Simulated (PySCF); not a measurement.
# HBS (hydrogen boron sulfide): r2SCAN/STO-3G

Aim: the vertical ionisation energy of HBS (hydrogen boron sulfide) at r2SCAN/STO-3G, from 2 runs. The job is set up through a Python script.

The results are computed with PySCF 2.14.0.

9 further runs of the same task are left out: 9 set aside as unsound or not needed.

### Step 1. The structure to begin with

The species is HBS (3 atoms), meant as a singlet with charge 0. SMILES: `B=S`. The shape is that of a GFN2-xTB optimisation.

Bond lengths: B1–S2 1.592 Å, B1–H3 1.144 Å. Angles: S2–B1–H3 179.9°.

### Step 2. The energy at r2SCAN/STO-3G

calc.py reads:

```python
from pyscf import gto, dft

system = gto.M(
    atom='''
B     -0.077535    -0.030425     0.269362
S      0.747047     0.276864    -2.607180
H     -0.669530    -0.246439     2.337799
''',
    spin=0,
    unit='bohr',
    verbose=4,
    max_memory=1860,
    basis='sto-3g',
)

calc0 = dft.RKS(system, xc='r2scan')
calc0.grids.level = 5
calc0.conv_tol = 1e-10
calc0.kernel()
if not calc0.converged:
    calc0 = calc0.newton().run(calc0.mo_coeff, calc0.mo_occ)

e_final = calc0.e_tot
print('E(%s) = %.9f' % ('R2SCAN', e_final))
```

Run with:

```console
OMP_NUM_THREADS=1 python calc.py
```

Log:

```text
PySCF version 2.14.0

[INPUT] num. atoms = 3
[INPUT] num. electrons = 22
[INPUT] charge = 0
[INPUT] spin (= nelec alpha-beta = 2S) = 0
[INPUT] symmetry False subgroup None
[INPUT] Mole.unit = bohr
[INPUT] Symbol           X                Y                Z      unit          X                Y                Z       unit  Magmom
[INPUT]  1 B     -0.041029755049  -0.016100216642   0.142540231888 AA   -0.077535000000  -0.030425000000   0.269362000000 Bohr   0.0
[INPUT]  2 S      0.395320247886   0.146510119324  -1.379660240766 AA    0.747047000000   0.276864000000  -2.607180000000 Bohr   0.0
[INPUT]  3 H     -0.354300018027  -0.130409902682   1.237109954512 AA   -0.669530000000  -0.246439000000   2.337799000000 Bohr   0.0

nuclear repulsion = 32.0014506942498
number of shells = 9
number of NR pGTOs = 45
number of NR cGTOs = 15
basis = sto-3g
ecp = {}

******** <class 'pyscf.dft.rks.RKS'> ********
method = RKS
initial guess = minao
damping factor = 0
level_shift factor = 0
DIIS = <class 'pyscf.scf.diis.CDIIS'>
diis_start_cycle = 1
diis_space = 8
diis_damp = 0
SCF conv_tol = 1e-10
SCF conv_tol_grad = None
SCF max_cycles = 50
direct_scf = True
direct_scf_tol = 1e-13
XC library pyscf.dft.libxc version 7.0.0
    S. Lehtola, C. Steigemann, M. J.T. Oliveira, and M. A.L. Marques.,  SoftwareX 7, 1–5 (2018)
XC functionals = r2scan
    J. W. Furness, A. D. Kaplan, J. Ning, J. P. Perdew, and J. Sun.,  J. Phys. Chem. Lett. 11, 8208-8215 (2020)
    J. W. Furness, A. D. Kaplan, J. Ning, J. P. Perdew, and J. Sun.,  J. Phys. Chem. Lett. 11, 9248-9248 (2020)
    J. W. Furness, A. D. Kaplan, J. Ning, J. P. Perdew, and J. Sun.,  J. Phys. Chem. Lett. 11, 8208-8215 (2020)
    J. W. Furness, A. D. Kaplan, J. Ning, J. P. Perdew, and J. Sun.,  J. Phys. Chem. Lett. 11, 9248-9248 (2020)
radial grids:
    Treutler-Ahlrichs [JCP 102, 346 (1995); DOI:10.1063/1.469408] (M4) radial grids

becke partition: Becke, JCP 88, 2547 (1988); DOI:10.1063/1.454033
pruning grids: <function nwchem_prune>
grids dens level: 5
symmetrized grids: False
atomic radii adjust function: <function treutler_atomic_radii_adjust>
small_rho_cutoff = 0
Set gradient conv threshold to 1e-05
Initial guess from minao.
tot grids = 109752
init E= -418.751166143351
  HOMO = -0.276966511661182  LUMO = 0.00152835043662403  gap/eV = 7.57823
cycle= 1 E= -418.857814618329  delta_E= -0.107  |g|= 0.299  |ddm|= 2.35
  HOMO = -0.164989837976161  LUMO = 0.074161038129611  gap/eV = 6.50763
cycle= 2 E= -418.403125117394  delta_E= 0.455  |g|= 1.21  |ddm|= 1.86
  HOMO = -0.170128877315393  LUMO = 0.0859359513640062  gap/eV = 6.96788
cycle= 3 E= -418.893277737555  delta_E= -0.49  |g|= 0.0382  |ddm|= 1.39
  HOMO = -0.173056934477723  LUMO = 0.0840925312220983  gap/eV = 6.99739
cycle= 4 E= -418.893808917828  delta_E= -0.000531  |g|= 0.00316  |ddm|= 0.0497
  HOMO = -0.172962739069071  LUMO = 0.0843216728110161  gap/eV = 7.00107
cycle= 5 E= -418.893812153047  delta_E= -3.24e-06  |g|= 0.000724  |ddm|= 0.00343
  HOMO = -0.173037408718128  LUMO = 0.0842991339494474  gap/eV = 7.00248
cycle= 6 E= -418.893812357441  delta_E= -2.04e-07  |g|= 5.45e-05  |ddm|= 0.000975
  HOMO = -0.173033632126774  LUMO = 0.0843063634998351  gap/eV = 7.00258
cycle= 7 E= -418.893812358508  delta_E= -1.07e-09  |g|= 4.2e-06  |ddm|= 7.12e-05
  HOMO = -0.173033521064316  LUMO = 0.0843069447867454  gap/eV = 7.00259
cycle= 8 E= -418.893812358515  delta_E= -7.05e-12  |g|= 1.54e-07  |ddm|= 5.86e-06
  HOMO = -0.173033492063136  LUMO = 0.0843069405679341  gap/eV = 7.00259
Extra cycle  E= -418.893812358515  delta_E= 4.55e-13  |g|= 4.75e-07  |ddm|= 8.39e-07
converged SCF energy = -418.893812358515
E(R2SCAN) = -418.893812359
```

Run time: 1.7 s. Hardware: 1 thread of Arm Neoverse V2, shared host; peak memory 0.17 GiB.

### Step 3. The doublet cation at the same level

input.py reads:

```python
from pyscf import gto, dft

system = gto.Mole()
system.atom = [
    ('B', (-0.041030, -0.016100, 0.142540)),
    ('S', (0.395320, 0.146510, -1.379660)),
    ('H', (-0.354300, -0.130410, 1.237110)),
]
system.charge = 1
system.max_memory = 1860
system.verbose = 3
system.basis = 'sto-3g'
system.spin = 1
system.build()

mf = dft.UKS(system, xc='r2scan')
mf.grids.level = 5
mf.conv_tol = 1e-10
mf.kernel()
if not mf.converged:
    mf = mf.newton().run(mf.mo_coeff, mf.mo_occ)

energy = mf.e_tot
print('E(%s) = %.9f' % ('R2SCAN', energy))
```

Run with:

```console
OMP_NUM_THREADS=1 python input.py
```

Log:

```text
converged SCF energy = -418.547715195788  <S^2> = 0.75289037  2S+1 = 2.0028883
E(R2SCAN) = -418.547715196
```

Wall time 3 s (1 thread of Arm Neoverse V2, shared host); peak memory 0.18 GiB.

### Step 4. Outcome

At r2SCAN/STO-3G:

| quantity | value |
| --- | --- |
| singlet HBS: total energy | -418.89381 Eh |
| singlet HBS: dipole moment | 0.25 D |
| singlet HBS: HOMO energy | -4.71 eV |
| singlet HBS: LUMO energy | 2.29 eV |
| singlet HBS: HOMO–LUMO gap | 7.00 eV |
| doublet cation: total energy | -418.54772 Eh |
| doublet cation: HOMO energy (highest over α and β) | -14.76 eV |
| doublet cation: LUMO energy (lowest over α and β) | -13.89 eV |
| doublet cation: ⟨S²⟩ | 0.753 |
| vertical ionisation energy (to the doublet cation) | 9.418 eV |

What this shows: The vertical ionisation energy comes to 9.42 eV (217 kcal/mol). The negative HOMO energy of the first species, 4.71 eV, lies 4.71 eV below that difference. In a minimal basis such a difference can be off by several eV, whatever the method. Mulliken charges (singlet HBS) run from -0.06 on B1 to +0.07 on S2.
